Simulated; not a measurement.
# C₃H₃ClO: one molecule under many settings, part 2 of 2

Gaussian basis; the settings change from run to run. Earlier steps stand in the parts before.

### 9 PBE-QIDH/cc-pVTZ

Set apart from the defaults: density fitting with cc-pVTZ-jkfit, the search for lower states set to off.

Input file in.yaml:

```yaml
crystal:
  periodic: [false, false, false]
  atoms:
    - {symbol: Cl, position_ang: [-0.515728, 0.684224, 2.534304]}
    - {symbol: C, position_ang: [-0.199891, 0.232847, 0.939600]}
    - {symbol: C, position_ang: [0.574679, 0.615754, -0.074853]}
    - {symbol: C, position_ang: [-0.062647, -0.516333, -0.828453]}
    - {symbol: O, position_ang: [-0.853569, -0.822873, 0.371921]}
    - {symbol: H, position_ang: [1.309682, 1.374615, -0.268648]}
    - {symbol: H, position_ang: [0.570059, -1.369281, -1.078481]}
    - {symbol: H, position_ang: [-0.730385, -0.256054, -1.651091]}
basis:
  gaussian: {orbitals: cc-pVTZ, fitting: {mean_field: cc-pVTZ-jkfit}}
hamiltonian: {xc: {name: PBE-QIDH}}
scf: {lower_state_search: off}
```

On the command line:

```sh
$ dft run in.yaml --threads 2 --pin off --events-out ev --progress --plain --max-ram 4352MiB
```

The log of the run:

```text
Functional definition: PBE-QIDH
  name "PBE-QIDH"
  cite "Brémond, Sancho-García, Pérez-Jiménez & Adamo, J. Chem. Phys. 141, 031101 (2014) doi:10.1063/1.4890314"
  cite "Perdew, Burke & Ernzerhof, Phys. Rev. Lett. 77, 3865 (1996) doi:10.1103/PhysRevLett.77.3865"
  parameter a = 3^(-1/3)
  parameter c = 1/3
  exchange = (1 - a)*pbe_x + a*exact_x
  correlation = (1 - c)*pbe_c + c*(mp2_os + mp2_ss)
these checks for a lower state are left out or cut short: stability, starts, cluster_reference, orbital_swaps, neighbouring_geometries, increment
527 factors; integrals over basis functions are off by at most 6.6e-1 eV
mean field evaluation 1: about -17704.7147 eV, gradient 3.5e1 eV
mean field evaluation 2: about -17704.7146 eV, gradient 3.5e1 eV
mean field evaluation 4: about -17707.4293 eV, gradient 3.3e0 eV
mean field evaluation 8: about -17707.4610 eV, gradient 5.0e-2 eV
mean field evaluation 16: about -17707.4612 eV, gradient 1.4e-5 eV
mean field -17707.46115760 eV, -650.7371949936 hartree, gradient 3.5e-6 eV, S^2 0.000000; 0 other end points of the search recorded, 0 dependent functions left out
9 core orbitals not correlated: weight in the atoms' cores, before any rotation towards them, 1.000 or more for the frozen orbitals, at most 0.000 for the correlated occupied ones
reference -17707.46116767 eV, -650.7371953637 hartree; 14, 14 occupied and 173, 173 virtual orbitals, 527 factors
second order -27.74975419 eV of doubles, -0.00000000 eV of singles
Total energy: -17716.71108574 eV, -651.0771235827 hartree
Checks for a lower state left out: stability, starts, cluster_reference, orbital_swaps, neighbouring_geometries, increment
```

Run time: 7 s. Hardware: 2 threads of Intel Xeon at 2.50GHz, shared host.

### 10 wB97X-V/aug-cc-pVDZ

Set apart from the defaults: relativity set to none.

Edit in.yaml of step 9 so:

```diff
@@ -12,4 +12,4 @@
 basis:
-  gaussian: {orbitals: cc-pVTZ, fitting: {mean_field: cc-pVTZ-jkfit}}
-hamiltonian: {xc: {name: PBE-QIDH}}
-scf: {lower_state_search: off}
+  gaussian: {orbitals: aug-cc-pVDZ}
+hamiltonian: {xc: {name: wB97X-V}, pseudopotentials: {relativity: none}}
+output: {forces: true}
```

The command is unchanged.

The log of the run:

```text
Functional definition: wB97X-V
  name "wB97X-V"
  cite "Mardirossian & Head-Gordon, Phys. Chem. Chem. Phys. 16, 9904 (2014) doi:10.1039/C3CP54374A"
  cite "Becke, J. Chem. Phys. 107, 8554 (1997) doi:10.1063/1.475007"
  cite "Vydrov & Van Voorhis, J. Chem. Phys. 133, 244103 (2010) doi:10.1063/1.3521275"
  parameter omega = 0.3/bohr
  parameter cx = 0.167
  parameter cx1 = 0.603
  parameter cx2 = 1.194
  parameter css0 = 0.556
  parameter css1 = -0.257
  parameter cos0 = 1.219
  parameter cos1 = -1.850
  parameter b = 6.0
  parameter c = 0.01
  exchange = spin_sum(e_x_unif_sr(omega)*poly(b97_u_x, 1 - cx, cx1, cx2)) + cx*exact_x_sr(omega) + exact_x_lr(omega)
  correlation = spin_sum(e_c_pw_same_spin*poly(b97_u_same, css0, css1))
      + integral(e_c_pw_opposite_spin*poly(b97_u_opposite, cos0, cos1)) + vv10(b, c)
1454 factors; integrals over basis functions are off by at most 4.5e-4 eV
580 factors; integrals over basis functions are off by at most 2.6e-6 eV
mean field evaluation 1: about -17720.7881 eV, gradient 4.2e1 eV
mean field evaluation 2: about -17721.9874 eV, gradient 3.8e1 eV
mean field evaluation 4: about -17724.8759 eV, gradient 2.5e0 eV
mean field evaluation 8: about -17724.8992 eV, gradient 1.8e-1 eV
mean field evaluation 16: about -17724.8994 eV, gradient 1.0e-4 eV
mean field -17724.89936489 eV, -651.3780372915 hartree, gradient 3.1e-5 eV, S^2 0.000000; 0 other end points of the search recorded, 0 dependent functions left out
the calculation of the forces begins
reference -17724.89936117 eV, -651.3780371547 hartree; 23, 23 occupied and 123, 123 virtual orbitals, 1454 factors
Total energy: -17724.89936117 eV, -651.3780371547 hartree
Atom 0 at    -0.515728     0.684224     2.534304 Å, force    -0.115958     0.143337     0.541866 eV/Å
Atom 1 at    -0.199891     0.232847     0.939600 Å, force     0.058197     0.111527     0.086478 eV/Å
Atom 2 at     0.574679     0.615754    -0.074853 Å, force     0.176145     0.156801    -0.096539 eV/Å
Atom 3 at    -0.062647    -0.516333    -0.828453 Å, force     0.045519    -0.130835    -0.355869 eV/Å
Atom 4 at    -0.853569    -0.822873     0.371921 Å, force    -0.366307    -0.384601     0.082346 eV/Å
Atom 5 at     1.309682     1.374615    -0.268648 Å, force     0.226902     0.237736    -0.053411 eV/Å
Atom 6 at     0.570059    -1.369281    -1.078481 Å, force     0.135027    -0.193110    -0.037667 eV/Å
Atom 7 at    -0.730385    -0.256054    -1.651091 Å, force    -0.159525     0.059145    -0.167203 eV/Å
Dipole moment:     0.237839     0.093556    -0.358274 e Å
```

Run time: 27 s. Hardware: 2 threads of Intel Xeon at 2.50GHz, shared host; peak memory 0.52 GiB.

Largest force 0.572 eV/Å, dipole 2.11 D.

### 11 All runs side by side

```
               level  charge  multiplicity               geometry  functions  energy (eV)   time
     BLYP/def2-TZVPD       0             1                relaxed        224   -17728.272   13 s
r2SCAN50/aug-cc-pVDZ       0             1  relaxed, point charge        146   -17723.121   23 s
    LC-wPBE/def2-SVP       1             2                relaxed         89   -17703.633    8 s
    B3LYP5/def2-TZVP       0             1                 shaken        179   -17724.444   11 s
      LC-wPBE/STO-3G       0             1                relaxed         32   -17517.278  2.6 s
   SPW92/aug-cc-pVDZ       0             1                 shaken        146   -17644.003  6.5 s
 r2SCAN50/def2-mTZVP       0             3                relaxed        112   -17720.225   15 s
    PBE-QIDH/cc-pVTZ       0             1                relaxed        196   -17716.711    7 s
 wB97X-V/aug-cc-pVDZ       0             1                relaxed        146   -17724.899   27 s
```

### 12 Outcome

This closing draws on all 2 parts.

| quantity | value |
| --- | --- |
| runs | 9 |
| quickest | LC-wPBE/STO-3G, 2.6 s |
| slowest | wB97X-V/aug-cc-pVDZ, 27 s |
| spread of total energies, same state and geometry | 211.0 eV |
| dipole, same state and geometry | 1.93 to 2.35 D |

In words: Run time spans a factor of 10, from LC-wPBE/STO-3G to wB97X-V/aug-cc-pVDZ. The jobs differ in tasks and options as well as level. Total energies at one charge and spin differ by 211 eV between levels, so only differences within one level mean anything. At the PBE0-D4/def2-TZVP geometry and in the same state, runs without warnings or point charges leave forces up to 3.25 eV/Å (LC-wPBE/STO-3G), against 12.5 eV/Å where the atoms were moved. At that geometry and state the dipole changes by 22 % between the lowest and highest value.
